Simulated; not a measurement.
# BH2O (doublet): wave-function methods side by side at distance O2–H4 = 1.536 Å, cc-pVDZ, part 2 of 2

Gaussian basis; cc-pVDZ, core rule «outside noble gas», up to 2 orbitals frozen. Earlier steps stand in the parts before.

**11. CASSCF and MRCISD+Q, 11 electrons in 10 orbitals**

Input file in.yaml:

```yaml
crystal:
  periodic: [false, false, false]
  atoms:
    - {symbol: B, position_ang: [0.000000, -0.223539, 0.755032]}
    - {symbol: O, position_ang: [0.000000, 0.175621, -0.516856]}
    - {symbol: H, position_ang: [0.000000, 0.573862, 1.652679]}
    - {symbol: H, position_ang: [0.000000, -0.963916, -1.546784]}
basis:
  gaussian: {orbitals: cc-pVDZ}
magnetization: {spin_polarized: false, initial_magnetization: 1}
correlation: {method: fic_mrcisd_q, electrons: outside_noble_gas, active_space: {window: {electrons: 11, orbitals: 10}, shells: [{species: B, l: s, shell: 2}, {species: B, l: p, shell: 2}, {species: H, l: s, shell: 1}, {species: O, l: s, shell: 2}, {species: O, l: p, shell: 2}]}}
```

Started as:

```bash
> dft run in.yaml --threads 1 --pin off --events-out ev --progress --plain --max-ram 2393MiB
```

What it wrote (excerpt; [...] marks lines left out):

```text
Functional definition: HF
  name "HF"
  cite "Fock, Z. Phys. 61, 126 (1930) doi:10.1007/BF01340294"
  parent pbe
[...]
671 factors; integrals over basis functions are off by at most 1.4e-7 eV
[...]
mean field -2736.53306505 eV, -100.5657352518 hartree, gradient 2.0e-6 eV, S^2 0.750000; 3 other end points of the search recorded, 0 dependent functions left out
reference -2736.53306505 eV, -100.5657352518 hartree; 8, 7 occupied and 30, 31 virtual orbitals, 671 factors
state -2740.78947752 eV, -100.7221555251 hartree
contracted CI cycle   1: correlation 0.00000000 eV, 0.0000000000 hartree, residual 2.20e1 eV
contracted CI cycle   2: correlation -4.13886172 eV, -0.1521003628 hartree, residual 3.84e0 eV
contracted CI cycle   3: correlation -4.28436488 eV, -0.1574475053 hartree, residual 8.31e-1 eV
contracted CI cycle   4: correlation -4.29192303 eV, -0.1577252622 hartree, residual 2.17e-1 eV
contracted CI cycle   5: correlation -4.29239172 eV, -0.1577424864 hartree, residual 5.21e-2 eV
contracted CI cycle   6: correlation -4.29241889 eV, -0.1577434848 hartree, residual 1.37e-2 eV
contracted CI cycle   7: correlation -4.29242075 eV, -0.1577435530 hartree, residual 3.56e-3 eV
contracted CI cycle   8: correlation -4.29242087 eV, -0.1577435575 hartree, residual 8.38e-4 eV
state -2740.78947752 eV, -100.7221555251 hartree; corrected -2745.29308956 eV, -100.8876602147 hartree
Total energy: -2745.29308956 eV, -100.8876602147 hartree
Checks for a lower state left out: starts, orbital_swaps
```

Wall time 11 s (1 thread of Arm Neoverse V1, shared host); peak memory 0.54 GiB.

From the report: 26,656 determinants; active occupations 2.00, 1.98, 1.97, 1.96, 1.88, 1.00, 0.13, 0.04, 0.03, 0.02.

**12. CASSCF and NEVPT2, 11 electrons in 10 orbitals**

Input file in.yaml:

```yaml
crystal:
  periodic: [false, false, false]
  atoms:
    - {symbol: B, position_ang: [0.000000, -0.223539, 0.755032]}
    - {symbol: O, position_ang: [0.000000, 0.175621, -0.516856]}
    - {symbol: H, position_ang: [0.000000, 0.573862, 1.652679]}
    - {symbol: H, position_ang: [0.000000, -0.963916, -1.546784]}
basis:
  gaussian: {orbitals: cc-pVDZ}
magnetization: {spin_polarized: false, initial_magnetization: 1}
correlation: {method: sc_nevpt2, electrons: outside_noble_gas, active_space: {window: {electrons: 11, orbitals: 10}, shells: [{species: B, l: s, shell: 2}, {species: B, l: p, shell: 2}, {species: H, l: s, shell: 1}, {species: O, l: s, shell: 2}, {species: O, l: p, shell: 2}]}}
```

Same command.

What it wrote:

```text
Functional definition: HF
  name "HF"
  cite "Fock, Z. Phys. 61, 126 (1930) doi:10.1007/BF01340294"
  parent pbe
  exchange = exact_x
  correlation = 0
671 factors; integrals over basis functions are off by at most 1.4e-7 eV
mean field evaluation 1: about -2732.4746 eV, gradient 3.7e1 eV
mean field evaluation 2: about -2732.4766 eV, gradient 3.7e1 eV
mean field evaluation 4: about -2736.0850 eV, gradient 3.6e0 eV
mean field evaluation 8: about -2736.2970 eV, gradient 9.3e-1 eV
mean field evaluation 16: about -2736.3844 eV, gradient 2.9e-5 eV
mean field evaluation 32: about -2736.3845 eV, gradient 1.1e-1 eV
mean field -2736.53306505 eV, -100.5657352518 hartree, gradient 2.0e-6 eV, S^2 0.750000; 3 other end points of the search recorded, 0 dependent functions left out
reference -2736.53306505 eV, -100.5657352518 hartree; 8, 7 occupied and 30, 31 virtual orbitals, 671 factors
state -2740.78947752 eV, -100.7221555251 hartree
state -2740.78947752 eV, -100.7221555251 hartree; corrected -2744.43280348 eV, -100.8560452845 hartree
Total energy: -2744.43280348 eV, -100.8560452845 hartree
Checks for a lower state left out: starts, orbital_swaps
```

Wall time 8 s (1 thread of Arm Neoverse V1, shared host).

From the report: 26,656 determinants; active occupations 2.00, 1.98, 1.97, 1.96, 1.88, 1.00, 0.13, 0.04, 0.03, 0.02.

**13. How many determinants matter**

Natural occupations of the CASSCF valence state about the gap (report; correlated orbitals 2 to 10): 1.979, 1.969, 1.956, 1.882, 1.000, 0.129, 0.045, 0.026, 0.018. The count of effectively unpaired electrons, Σ n²(2 − n)², is 1.13; a single determinant of this spin has 1.

**14. Misses and costs**

No level here is safe as a reference; RCCSDT(Q) serves as a yardstick only. Rows without a time come out of other runs: HF, MP2 and CCSD of CCSD(T), CCSDT of CCSDT(Q), CASSCF and MRCISD of the multireference runs.

Differences are taken before rounding.

```tsv
method	energy from the lowest RHF (kJ/mol)	from RCCSDT(Q) (kJ/mol)	time
UHF	-74.5	+775.7	
RMP2	-769.9	+80.3	
UMP2	-704.2	+146.1	
CISD	-729.5	+120.8	1.4 s
RCCSD	-810.0	+40.2	
UCCSD	-813.7	+36.5	
RCCSD(T)	-843.4	+6.8	3.3 s
UCCSD(T)	-841.2	+9.0	6 s
BCCD(T)	-842.9	+7.4	3.6 s
RCCSDT	-846.5	+3.8	
UCCSDT	-846.9	+3.3	
RCCSDT(Q)	-850.3	0	28 s
UCCSDT(Q)	-851.4	-1.1	31 s
CASSCF pair	-146.5	+703.8	
NEVPT2 pair	-757.4	+92.8	0.51 s
MRCISD pair	-764.3	+86.0	
MRCISD+Q pair	-815.7	+34.6	0.72 s
CASSCF valence	-410.7	+439.6	
NEVPT2 valence	-762.2	+88.0	8 s
MRCISD valence	-824.8	+25.4	
MRCISD+Q valence	-845.2	+5.0	11 s
```

Among the levels timed on like hardware and quicker than the yardstick, those that no quicker one beats, quickest first: NEVPT2 pair (0.51 s, +92.8 kJ/mol); MRCISD+Q pair (0.72 s, +34.6 kJ/mol); RCCSD(T) (3.3 s, +6.8 kJ/mol); MRCISD+Q valence (11 s, +5.0 kJ/mol).

Left out of the table: RHF (another determinant or state than the rows shown).

The program flags RCCSD(T), BCCD(T), RCCSDT(Q) as in doubt (see the logs), so the zero of the table is itself unsure.

**15. What came out**

This closing draws on all 2 parts.

```
                      quantity          value
RCCSDT(Q) below the RHF energy     -8.8123 eV
           RMP2 from RCCSDT(Q)   +80.3 kJ/mol
           UMP2 from RCCSDT(Q)  +146.1 kJ/mol
          RCCSD from RCCSDT(Q)   +40.2 kJ/mol
       RCCSD(T) from RCCSDT(Q)    +6.8 kJ/mol
       UCCSD(T) from RCCSDT(Q)    +9.0 kJ/mol
      UCCSDT(Q) from RCCSDT(Q)    -1.1 kJ/mol
    NEVPT2 pair from RCCSDT(Q)   +92.8 kJ/mol
  MRCISD+Q pair from RCCSDT(Q)   +34.6 kJ/mol
 NEVPT2 valence from RCCSDT(Q)   +88.0 kJ/mol
                 T1 diagnostic          0.044
effectively unpaired electrons           1.13
```

What this shows: RCCSD(T) misses by +6.8 kJ/mol, 0.8 % of the correlation energy. CCSD(T) misses by +6.8 kJ/mol on the restricted determinant and by +9.0 kJ/mol on the unrestricted one; the two need not hold the same state or core. The occupations are near whole numbers, but T1 = 0.044 shows that the orbitals relax strongly. Coupled cluster took another determinant than the lowest Hartree-Fock one. Warnings: spin contamination; coupled cluster took another determinant than the lowest.
